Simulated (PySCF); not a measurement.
**One shape, several levels: BH5S (B(H2S)H3)**

Aim: a comparison of 6 runs (B2PLYP/STO-6G, B3LYP/STO-6G, PBE/STO-6G, wB97X-V/STO-6G, CCSDTQ/STO-6G, NEVPT2(2,2)/STO-6G) of BH5S (B(H2S)H3). 

The calculation is run with PySCF 2.14.0.

1 further run of the same task is left out (set aside as unsound or not needed).

## Step 1: The molecule

BH5S has 7 atoms, charge 0, and is taken as a singlet. As SMILES, `[H]B([H])([H])<-S`. The B1–H5 distance was set to 1.772 Å, away from the relaxed value. At this shape a bond of the SMILES string is far longer than usual.

Bond lengths: B1–S2 2.040 Å, S2–H3 1.336 Å, S2–H4 1.337 Å, B1–H6 1.184 Å, B1–H7 1.181 Å. Angles: B1–S2–H3 98.0°, B1–S2–H4 98.0°, S2–B1–H6 103.4°, S2–B1–H7 102.5°, H3–S2–H4 92.0°, H6–B1–H7 115.4°.

## Step 2: A single-point energy at B2PLYP/STO-6G (run 1)

File calc.py:

```python
from pyscf import gto, dft, mp

system = gto.Mole()
system.atom = '''
B   -0.448651  -0.217370  -0.687825
S   -0.442231  -0.231440   1.351695
H   -0.070031   1.037380   1.544285
H   -1.730711   0.067560   1.544115
H    1.280190  -0.216980  -1.075620
H   -1.029281   0.779440  -0.952495
H   -1.016981  -1.219380  -0.948565
'''
system.spin = 0
system.charge = 0
system.verbose = 4
system.basis = 'sto-6g'
system.max_memory = 1860
system.build()

ks = dft.RKS(system)
ks.xc = '0.53*HF + 0.47*B88, 0.73*LYP'
ks.conv_tol = 1e-10
ks.grids.level = 5
ks.kernel()
if not ks.converged:
    ks = ks.newton().run(ks.mo_coeff, ks.mo_occ)

pt = mp.MP2(ks, frozen=6).run()
etot = ks.e_tot + 0.27 * pt.e_corr
print('PT2 part  %.8f' % (0.27 * pt.e_corr))
print('E(%s) = %.9f' % ('B2PLYP', etot))
```

Command:

```
$ OMP_NUM_THREADS=1 python calc.py
```

Log:

```text
PySCF version 2.14.0

[INPUT] num. atoms = 7
[INPUT] num. electrons = 26
[INPUT] charge = 0
[INPUT] spin (= nelec alpha-beta = 2S) = 0
[INPUT] symmetry False subgroup None
[INPUT] Mole.unit = angstrom
[INPUT] Symbol           X                Y                Z      unit          X                Y                Z       unit  Magmom
[INPUT]  1 B     -0.448651000000  -0.217370000000  -0.687825000000 AA   -0.847827515512  -0.410769767697  -1.299800871629 Bohr   0.0
[INPUT]  2 S     -0.442231000000  -0.231440000000   1.351695000000 AA   -0.835695473793  -0.437358214269   2.554333353944 Bohr   0.0
[INPUT]  3 H     -0.070031000000   1.037380000000   1.544285000000 AA   -0.132339410229   1.960364087101   2.918275708274 Bohr   0.0
[INPUT]  4 H     -1.730711000000   0.067560000000   1.544115000000 AA   -3.270569790772   0.127669896976   2.917954454833 Bohr   0.0
[INPUT]  5 H      1.280190000000  -0.216980000000  -1.075620000000 AA    2.419208487407  -0.410032774508  -2.032627214105 Bohr   0.0
[INPUT]  6 H     -1.029281000000   0.779440000000  -0.952495000000 AA   -1.945059195218   1.472928130531  -1.799954685018 Bohr   0.0
[INPUT]  7 H     -1.016981000000  -1.219380000000  -0.948565000000 AA   -1.921815563886  -2.304294241772  -1.792528061348 Bohr   0.0

nuclear repulsion = 52.844332256534
number of shells = 13
number of NR pGTOs = 114
number of NR cGTOs = 19
basis = sto-6g
ecp = {}

******** <class 'pyscf.dft.rks.RKS'> ********
method = RKS
initial guess = minao
damping factor = 0
level_shift factor = 0
DIIS = <class 'pyscf.scf.diis.CDIIS'>
diis_start_cycle = 1
diis_space = 8
diis_damp = 0
SCF conv_tol = 1e-10
SCF conv_tol_grad = None
SCF max_cycles = 50
direct_scf = True
direct_scf_tol = 1e-13
XC library pyscf.dft.libxc version 7.0.0
    S. Lehtola, C. Steigemann, M. J.T. Oliveira, and M. A.L. Marques.,  SoftwareX 7, 1–5 (2018)
XC functionals = 0.53*HF + 0.47*B88, 0.73*LYP
    A. D. Becke.,  Phys. Rev. A 38, 3098 (1988)
    C. Lee, W. Yang, and R. G. Parr.,  Phys. Rev. B 37, 785 (1988)
    B. Miehlich, A. Savin, H. Stoll, and H. Preuss.,  Chem. Phys. Lett. 157, 200 (1989)
radial grids:
    Treutler-Ahlrichs [JCP 102, 346 (1995); DOI:10.1063/1.469408] (M4) radial grids

becke partition: Becke, JCP 88, 2547 (1988); DOI:10.1063/1.454033
pruning grids: <function nwchem_prune>
grids dens level: 5
symmetrized grids: False
atomic radii adjust function: <function treutler_atomic_radii_adjust>
small_rho_cutoff = 0
Set gradient conv threshold to 1e-05
Initial guess from minao.
tot grids = 203912
init E= -423.86329542139
  HOMO = -0.258173631400806  LUMO = 0.135949689827102  gap/eV = 10.72464
cycle= 1 E= -424.185975046025  delta_E= -0.323  |g|= 0.188  |ddm|= 2.66
  HOMO = -0.166311423704182  LUMO = 0.204567179935472  gap/eV = 10.09212
cycle= 2 E= -424.210230804224  delta_E= -0.0243  |g|= 0.0336  |ddm|= 0.51
  HOMO = -0.20407055667527  LUMO = 0.226797249482193  gap/eV = 11.72451
cycle= 3 E= -424.21081035844  delta_E= -0.00058  |g|= 0.0133  |ddm|= 0.0902
  HOMO = -0.204079955355287  LUMO = 0.2303738119002  gap/eV = 11.82209
cycle= 4 E= -424.210889527843  delta_E= -7.92e-05  |g|= 0.00333  |ddm|= 0.0258
  HOMO = -0.203234603088674  LUMO = 0.230343300461358  gap/eV = 11.79826
cycle= 5 E= -424.210894246136  delta_E= -4.72e-06  |g|= 0.000595  |ddm|= 0.00613
  HOMO = -0.203155515293505  LUMO = 0.230129566609311  gap/eV = 11.79029
cycle= 6 E= -424.210894426733  delta_E= -1.81e-07  |g|= 0.000101  |ddm|= 0.0013
  HOMO = -0.203188219406351  LUMO = 0.230137849108359  gap/eV = 11.79140
cycle= 7 E= -424.210894432734  delta_E= -6e-09  |g|= 8.52e-06  |ddm|= 0.000232
  HOMO = -0.203186120272479  LUMO = 0.230137506367497  gap/eV = 11.79134
cycle= 8 E= -424.210894432799  delta_E= -6.47e-11  |g|= 1.05e-06  |ddm|= 2.85e-05
  HOMO = -0.203186180523874  LUMO = 0.230137763905537  gap/eV = 11.79135
Extra cycle  E= -424.2108944328  delta_E= -1.48e-12  |g|= 2.94e-07  |ddm|= 3.4e-06
converged SCF energy = -424.2108944328

******** <class 'pyscf.mp.mp2.RMP2'> ********
nocc = 7, nmo = 13
frozen orbitals 6
E(RMP2) = -424.330011183971  E_corr = -0.119116751170973
E(SCS-RMP2) = -424.348743685263  E_corr = -0.137849252463009
E_corr(same-spin) = -0.00587405647172135
E_corr(oppo-spin) = -0.113242694699252
PT2 part  -0.03216152
E(B2PLYP) = -424.243055956
```

Wall time 2.1 s (1 thread of AMD EPYC 9R45 (Zen 5), shared host); peak memory 0.2 GiB.

## Step 3: A single-point energy at B3LYP/STO-6G (run 2)

File start.xyz:

```xyz
7

B     -0.448651    -0.217370    -0.687825
S     -0.442231    -0.231440     1.351695
H     -0.070031     1.037380     1.544285
H     -1.730711     0.067560     1.544115
H      1.280190    -0.216980    -1.075620
H     -1.029281     0.779440    -0.952495
H     -1.016981    -1.219380    -0.948565
```

File calc.py:

```python
from pyscf import gto, dft

system = gto.M(
    atom='start.xyz',
    max_memory=1860,
    basis='sto-6g',
    verbose=3,
)

calc0 = dft.RKS(system)
calc0.xc = 'b3lyp'
calc0.conv_tol = 1e-10
calc0.grids.level = 5
calc0.kernel()
if not calc0.converged:
    calc0 = calc0.newton().run(calc0.mo_coeff, calc0.mo_occ)

e_final = calc0.e_tot
print('E(%s) = %.9f' % ('B3LYP', e_final))
```

Command:

```
$ OMP_NUM_THREADS=1 python calc.py
```

Log:

```text
converged SCF energy = -424.499336601798
E(B3LYP) = -424.499336602
```

Wall time 2.3 s (1 thread of AMD EPYC 9R45 (Zen 5), shared host); peak memory 0.2 GiB.

Runs 3 to 4 aren't shown in full; the table further down has their settings and results.

## Step 4: A single-point energy at CCSDTQ/STO-6G (run 5)

File geometry.xyz:

```xyz
7

B     -0.448651    -0.217370    -0.687825
S     -0.442231    -0.231440     1.351695
H     -0.070031     1.037380     1.544285
H     -1.730711     0.067560     1.544115
H      1.280190    -0.216980    -1.075620
H     -1.029281     0.779440    -0.952495
H     -1.016981    -1.219380    -0.948565
```

File run.py:

```python
from pyscf import gto, cc

mol = gto.Mole()
mol.atom = 'geometry.xyz'
mol.verbose = 3
mol.max_memory = 1860
mol.basis = 'sto-6g'
mol.build()

hf = mol.RHF()
hf.conv_tol = 1e-10
hf.kernel()
if not hf.converged:
    hf = hf.newton().run(hf.mo_coeff, hf.mo_occ)

mycc = cc.CCSDTQ(hf, frozen=6)
mycc.kernel()
e_final = mycc.e_tot
print(f'total energy: {e_final:.8f} hartree')
```

Command:

```
$ OMP_NUM_THREADS=1 python run.py
```

Log:

```text
converged SCF energy = -423.565889780685
_make_eris_incore_RCCSDTQ
RCCSDTQ converged
E(RCCSDTQ) = -423.7017000620024   E_corr = -0.1358102813172538
E_corr(same-spin) = -0.00323602147444684
E_corr(oppo-spin) = -0.132574259842807
total energy: -423.70170006 hartree
```

It took 9.6 s on 1 thread of AMD EPYC 9R45 (Zen 5), shared host; peak memory 0.17 GiB.

## Step 5: The energy at NEVPT2(2,2)/STO-6G (run 6)

File input.py:

```python
import numpy
from pyscf import gto, scf, mp, mcscf, mrpt

mol = gto.M(
    atom='''
B     -0.448651    -0.217370    -0.687825
S     -0.442231    -0.231440     1.351695
H     -0.070031     1.037380     1.544285
H     -1.730711     0.067560     1.544115
H      1.280190    -0.216980    -1.075620
H     -1.029281     0.779440    -0.952495
H     -1.016981    -1.219380    -0.948565
''',
    basis='sto-6g',
    charge=0,
    verbose=4,
    max_memory=1860,
)

hf = scf.RHF(mol)
hf.conv_tol = 1e-10
hf.kernel()
if not hf.converged:
    hf = hf.newton().run(hf.mo_coeff, hf.mo_occ)

pt = mp.MP2(scf.addons.convert_to_uhf(hf)).run()
noons, natorbs = mcscf.addons.make_natural_orbitals(pt)
print('natural occupations', numpy.round(noons[:40], 4))
cas = mcscf.CASSCF(hf, 2, 2)
cas.fix_spin_(ss=0.0)
cas.natorb = True
cas.kernel(natorbs)
e_pt2 = mrpt.NEVPT(cas).kernel()
energy = cas.e_tot + e_pt2
print('E(%s) = %.9f' % ('NEVPT2', energy))
```

Command:

```
$ OMP_NUM_THREADS=1 python input.py
```

Log:

```text
PySCF version 2.14.0

[... 57 lines left out ...]
converged SCF energy = -423.565889780685
[... 32 lines left out ...]
sorting_mo_energy = False
[... 18 lines left out ...]
1-step CASSCF converged in   2 macro ( 11 JK   4 micro) steps
[... 2 lines left out ...]
Natural orbital (expansion on meta-Lowdin AOs) in CAS space
[... 8 lines left out ...]
CASSCF energy = -423.607737413899
[... 2 lines left out ...]
******** <class 'pyscf.mrpt.nevpt2.NEVPT'> ********
NEVPT2 (1e+1e, 2o), ncore = 12, nvir = 5
root = 0
Natural occ [1.89833745 0.10166255]
Natural orbital (expansion on meta-Lowdin AOs) in CAS space
               #1        #2
0 B 1s          -0.00336  -0.00638
0 B 2s           0.30332   0.38192
0 B 2px          0.55952   0.63275
[... 15 lines of this table left out ...]
6 H 1s          -0.03553  -0.02726
<CAS-nat-orb|mo-hf>  13     13       0.98295866
<CAS-nat-orb|mo-hf>  14     16      -0.92094660
Sr    (-1)',   E = -0.00000000006402
Si    (+1)',   E = -0.00000000002812
Sijrs (0)  ,   E = -0.05957385685852
Sijr  (+1) ,   E = -0.00166299330344
Srsi  (-1) ,   E = -0.00137174993812
Srs   (-2) ,   E = -0.00012685338354
Sij   (+2) ,   E = -0.00023376351533
Sir   (0)' ,   E = -0.00431470286223
Nevpt2 Energy = -0.067283919953326
E(NEVPT2) = -423.675021334
```

Run time: 0.58 s. Hardware: 1 thread of AMD EPYC 9R45 (Zen 5), shared host; peak memory 0.12 GiB.

## Step 6: All runs side by side

| run | level | frozen core orbitals | nlc grid | energy (Eh) | dipole moment (D) of the reference | HOMO energy (eV) | LUMO energy (eV) | wall time |
| --- | --- | --- | --- | --- | --- | --- | --- | --- |
| 1 | B2PLYP/STO-6G | 6 | – | -424.243056 | 5.19 | -5.53 | 6.26 | 2.1 s |
| 2 | B3LYP/STO-6G | – | – | -424.499337 | 5.21 | -4.24 | 3.94 | 2.3 s |
| 3 | PBE/STO-6G | – | – | -424.248491 | 5.26 | -3.10 | 2.92 | 2.2 s |
| 4 | wB97X-V/STO-6G | – | 1 | -424.422321 | 5.23 | -6.88 | 6.87 | 20 s |
| 5 | CCSDTQ/STO-6G | 6 | – | -423.701700 | 5.15 | -7.34 | 9.66 | 9.6 s |
| 6 | NEVPT2(2,2)/STO-6G | – | – | -423.675021 | 5.15 | -7.34 | 9.66 | 0.58 s |

## Step 7: Results

| quantity | value |
| --- | --- |
| run 6: total energy | -423.67502 Eh |
| run 6: dipole moment (Hartree–Fock density) | 5.15 D |
| run 6: HOMO energy (Hartree–Fock orbitals) | -7.34 eV |
| run 6: LUMO energy (Hartree–Fock orbitals) | 9.66 eV |
| run 6: HOMO–LUMO gap (Hartree–Fock orbitals) | 16.99 eV |

**Reading.** Over runs 1, 2, 3, 4 the dipole moment (its size) runs from 5.19 D (B2PLYP/STO-6G) to 5.26 D (PBE/STO-6G). A double hybrid's value is that of its SCF part. Over runs 1, 2, 3, 4 the HOMO–LUMO gap runs from 6.02 eV (PBE/STO-6G) to 13.75 eV (wB97X-V/STO-6G). Totals of different functionals can't be ranked against each other. In runs 1, 2, 3, 4, 5, 6 the basis is minimal, so the values are rough. All runs together took 36 s, the longest 20 s.
